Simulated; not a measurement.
**AlSiO (quartet): geometry optimisation**

Aim: relax a generated start of AlSiO (quartet) and see which bonds hold.

Computed with an electronic-structure code, Gaussian basis. Level: UKS PBE0/def2-TZVP.

## (1) Where the work starts

3 atoms, charge 0, spin multiplicity 4.

Atoms are counted from 1 here; the program's logs count them from 0.

Bond lengths: Al1–O2 1.635 Å, O2–Si3 1.680 Å. Angles: Al1–O2–Si3 180.0°.

The start was built by rule and, where that kept it together, relaxed with GFN2-xTB. Sticks and bond lists go by distance. 

## (2) The run

Input file in.yaml:

```yaml
crystal:
  periodic: [false, false, false]
  atoms:
    - {symbol: Al, position_ang: [0.000000, 0.000000, -1.649952]}
    - {symbol: O, position_ang: [0.000000, 0.000000, -0.015076]}
    - {symbol: Si, position_ang: [0.000000, 0.000000, 1.665028]}
basis:
  gaussian: {orbitals: def2-TZVP}
magnetization: {spin_polarized: true, initial_magnetization: 3}
hamiltonian: {xc: pbe0}
relax: {f_tol: 0.004, max_steps: 80}
```

Started as:

```
> dft run in.yaml --threads 1 --pin off --events-out ev --progress --plain --max-ram 2176MiB
```

What it wrote, cut to the lines that bear on the results:

```text
Functional definition: PBE0
  name "PBE0"
  cite "Adamo & Barone, J. Chem. Phys. 110, 6158 (1999) doi:10.1063/1.478522"
  cite "Perdew, Burke & Ernzerhof, Phys. Rev. Lett. 77, 3865 (1996) doi:10.1103/PhysRevLett.77.3865"
  parent pbe
[...]
698 factors; their error is unknown
[...]
mean field -16511.37296260 eV, -606.7817645651 hartree, gradient 1.6e-5 eV, S^2 3.761982; 6 other end points of the search recorded, 0 dependent functions left out
[...]
reference -16511.37298755 eV, -606.7817654819 hartree; 19, 16 occupied and 86, 89 virtual orbitals, 698 factors
relax step   1: F+E_penalty+E_count = -16511.37296260 eV  Δ(F+E_penalty+E_count) = +0.000e0 eV  max|allowed force component| = 2.326e0 eV/Å  Δτ_max = 0.0000 Å  (130 SCF iters, accepted)
[...]
relax step   4: F+E_penalty+E_count = -16511.43928681 eV  Δ(F+E_penalty+E_count) = -2.474e-3 eV  max|allowed force component| = 1.098e-2 eV/Å  Δτ_max = 0.0093 Å  (43 SCF iters, accepted)
[...]
relax step   5: F+E_penalty+E_count = -16511.43928925 eV  Δ(F+E_penalty+E_count) = -2.438e-6 eV  max|allowed force component| = 2.056e-3 eV/Å  Δτ_max = 0.0003 Å  (33 SCF iters, accepted)
698 factors; their error is unknown
[...]
mean field -16511.43928925 eV, -606.7842020243 hartree, gradient 2.1e-5 eV, S^2 3.760438; 7 other end points of the search recorded, 0 dependent functions left out
[...]
reference -16511.43931421 eV, -606.7842029417 hartree; 19, 16 occupied and 86, 89 virtual orbitals, 698 factors
Total energy: -16511.43931421 eV, -606.7842029417 hartree
Atom 0 at     0.000000    -0.000000    -1.675519 Å, force    -0.000000    -0.000000     0.001042 eV/Å
Atom 1 at    -0.000000     0.000000     0.022186 Å, force     0.000000     0.000000     0.001015 eV/Å
Atom 2 at     0.000000    -0.000000     1.653332 Å, force    -0.000000    -0.000000    -0.002056 eV/Å
Dipole moment:     0.000000     0.000000    -0.372954 e Å
```

Run time: 27 s. Hardware: 1 thread of Intel Xeon Platinum 8488C, shared host; peak memory 0.29 GiB.

The steps of the relaxation:

```
step  energy from step 1 (eV)  largest force component (eV/Å)
   1                   0.0000                          2.3257
   2                  -0.0335                          1.6274
   3                  -0.0638                          0.3510
   4                  -0.0663                          0.0110
   5                  -0.0663                          0.0021
```

Bonds that changed most:

```
  bond  before (Å)  after (Å)  change (Å)
Al1–O2       1.635      1.698      +0.063
O2–Si3       1.680      1.631      -0.049
```

Mulliken charges at the end point, from the report:

```
atom  value (e)
 Al1       0.16
  O2      -0.22
 Si3       0.06
```

At the end: Bond lengths: Al1–O2 1.698 Å, O2–Si3 1.631 Å. Angles: Al1–O2–Si3 180.0°.

## (3) Results

| quantity | value |
| --- | --- |
| steps | 5 |
| energy gained | 0.066 eV |
| shift from the start (rms) | 0.027 Å |
| total energy | -16511.4393 eV |
| dipole moment | 1.79 D |
| ⟨S²⟩ | 3.760 |

**Reading.** The bonds of the start are those of the end. Al1–O2 went from 1.635 to 1.698 Å. No vibrations were run, so this is a stationary point, not a proven minimum, and this spin need not be the ground state's.
